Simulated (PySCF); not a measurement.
# PH2 (SMILES [PH2]) at USVWN5/cc-pVTZ

Aim: the energy change on altering one bond length of PH2 at USVWN5/cc-pVTZ, from 2 runs. Input form: a Python script.

Program for the calculation: PySCF 2.14.0.

4 further runs of the same task are left out: 4 set aside as unsound or not needed. Runs told in other sessions of the task aren't counted.

**1. The molecule**

The species is PH2 (3 atoms), meant as a doublet with charge 0. SMILES: `[PH2]`. Geometry: relaxed at GFN2-xTB.

Bond lengths: P1–H2 1.392 Å, P1–H3 1.392 Å. Angles: H2–P1–H3 91.4°.

**2. The energy at USVWN5/cc-pVTZ**

File job.py:

```python
from pyscf import gto, dft

mol = gto.Mole()
mol.atom = [
    ('P', (0.514470, -0.302750, 0.252680)),
    ('H', (0.111510, 1.027360, 0.172420)),
    ('H', (-0.625980, -0.724620, -0.425100)),
]
mol.verbose = 4
mol.basis = 'cc-pvtz'
mol.charge = 0
mol.max_memory = 1860
mol.spin = 1
mol.build()

mf = dft.UKS(mol)
mf.xc = 'svwn'
mf.conv_tol = 1e-10
mf.grids.level = 5
mf.kernel()
if not mf.converged:
    mf = mf.newton().run(mf.mo_coeff, mf.mo_occ)

e_tot = mf.e_tot
print('E(%s) = %.9f' % ('SVWN5', e_tot))
```

Command:

```bash
$ OMP_NUM_THREADS=1 python job.py
```

Standard output:

```text
PySCF version 2.14.0

[INPUT] num. atoms = 3
[INPUT] num. electrons = 17
[INPUT] charge = 0
[INPUT] spin (= nelec alpha-beta = 2S) = 1
[INPUT] symmetry False subgroup None
[INPUT] Mole.unit = angstrom
[INPUT] Symbol           X                Y                Z      unit          X                Y                Z       unit  Magmom
[INPUT]  1 P      0.514470000000  -0.302750000000   0.252680000000 AA    0.972207399305  -0.572114584212   0.477495997155 Bohr   0.0
[INPUT]  2 H      0.111510000000   1.027360000000   0.172420000000 AA    0.210723360150   1.941429031333   0.325826578398 Bohr   0.0
[INPUT]  3 H     -0.625980000000  -0.724620000000  -0.425100000000 AA   -1.182930759455  -1.369333344382  -0.803322575553 Bohr   0.0

nuclear repulsion = 11.6692711396351
number of shells = 21
number of NR pGTOs = 91
number of NR cGTOs = 62
basis = cc-pvtz
ecp = {}

******** <class 'pyscf.dft.uks.UKS'> ********
method = UKS
initial guess = minao
damping factor = 0
level_shift factor = 0
DIIS = <class 'pyscf.scf.diis.CDIIS'>
diis_start_cycle = 1
diis_space = 8
diis_damp = 0
SCF conv_tol = 1e-10
SCF conv_tol_grad = None
SCF max_cycles = 50
direct_scf = True
direct_scf_tol = 1e-13
number electrons alpha = 9  beta = 8
XC library pyscf.dft.libxc version 7.0.0
    S. Lehtola, C. Steigemann, M. J.T. Oliveira, and M. A.L. Marques.,  SoftwareX 7, 1–5 (2018)
XC functionals = svwn
    P. A. M. Dirac.,  Math. Proc. Cambridge Philos. Soc. 26, 376 (1930)
    F. Bloch.,  Z. Phys. 57, 545 (1929)
    S. H. Vosko, L. Wilk, and M. Nusair.,  Can. J. Phys. 58, 1200 (1980)
radial grids:
    Treutler-Ahlrichs [JCP 102, 346 (1995); DOI:10.1063/1.469408] (M4) radial grids

becke partition: Becke, JCP 88, 2547 (1988); DOI:10.1063/1.454033
pruning grids: <function nwchem_prune>
grids dens level: 5
symmetrized grids: False
atomic radii adjust function: <function treutler_atomic_radii_adjust>
small_rho_cutoff = 0
Set gradient conv threshold to 1e-05
tot grids = 90672
init E= -341.120136167819
[... the frontier-level lines of each cycle are left out ...]

cycle= 1 E= -341.220650325447  delta_E= -0.101  |g|= 0.0954  |ddm|= 0.77
cycle= 2 E= -341.223658409293  delta_E= -0.00301  |g|= 0.0421  |ddm|= 0.161
cycle= 3 E= -341.224713212114  delta_E= -0.00105  |g|= 0.0247  |ddm|= 0.0818
cycle= 4 E= -341.225037803033  delta_E= -0.000325  |g|= 0.00199  |ddm|= 0.0248
cycle= 5 E= -341.225039783821  delta_E= -1.98e-06  |g|= 0.00133  |ddm|= 0.00295
cycle= 6 E= -341.22504132897  delta_E= -1.55e-06  |g|= 4.67e-05  |ddm|= 0.00136
cycle= 7 E= -341.225041331353  delta_E= -2.38e-09  |g|= 8.28e-06  |ddm|= 7.44e-05
cycle= 8 E= -341.225041331427  delta_E= -7.41e-11  |g|= 1.08e-06  |ddm|= 1.24e-05
Extra cycle  E= -341.225041331428  delta_E= -7.96e-13  |g|= 3.33e-07  |ddm|= 2.07e-06
converged SCF energy = -341.225041331428  <S^2> = 0.7522931  2S+1 = 2.0022918
E(SVWN5) = -341.225041331
```

It took 3.9 s on 1 thread of Arm Neoverse V1, shared host; peak memory 0.19 GiB.

**3. The distorted shape**

File input.py:

```python
from pyscf import gto, dft

mol = gto.M(
    atom='''
P    0.998029  -1.898907   0.348993
H    0.111510   1.027360   0.172420
H   -0.142421  -2.320777  -0.328787
''',
    spin=1,
    verbose=3,
    basis='cc-pvtz',
    max_memory=1860,
)

mf = dft.UKS(mol, xc='svwn')
mf.conv_tol = 1e-10
mf.grids.level = 5
mf.kernel()
if not mf.converged:
    mf = mf.newton().run(mf.mo_coeff, mf.mo_occ)

e_final = mf.e_tot
print('Final energy', e_final)
```

Command:

```bash
$ OMP_NUM_THREADS=1 python input.py
```

Standard output:

```text
converged SCF energy = -341.094040296766  <S^2> = 1.4727153  2S+1 = 2.625045
Final energy -341.09404029676574
```

Run time: 5.1 s. Hardware: 1 thread of Arm Neoverse V1, shared host; peak memory 0.19 GiB.

**4. Outcome**

At USVWN5/cc-pVTZ:

| quantity | value |
| --- | --- |
| first shape: total energy | -341.22504 Eh |
| first shape: dipole moment | 0.73 D |
| first shape: HOMO energy (highest over α and β) | -5.95 eV |
| first shape: LUMO energy (lowest over α and β) | -4.61 eV |
| first shape: ⟨S²⟩ | 0.752 |
| distorted shape: total energy | -341.09404 Eh |
| distorted shape: dipole moment | 0.69 D |
| distorted shape: HOMO energy (highest over α and β) | -6.22 eV |
| distorted shape: LUMO energy (lowest over α and β) | -4.52 eV |
| distorted shape: ⟨S²⟩ | 1.473 |
| energy change with the P1–H2 bond stretched from 1.392 to 3.063 Å | 3.565 eV |

In words: With the P1–H2 bond stretched from 1.392 to 3.063 Å the energy rises by 3.56 eV (344 kJ/mol). The first shape isn't relaxed at this level, so the change isn't measured from a minimum. Mulliken charges (first shape) run from -0.15 on P1 to +0.07 on H2. ⟨S²⟩ (distorted shape) is 1.47 where a pure doublet has 0.75: the reference is spin-contaminated.
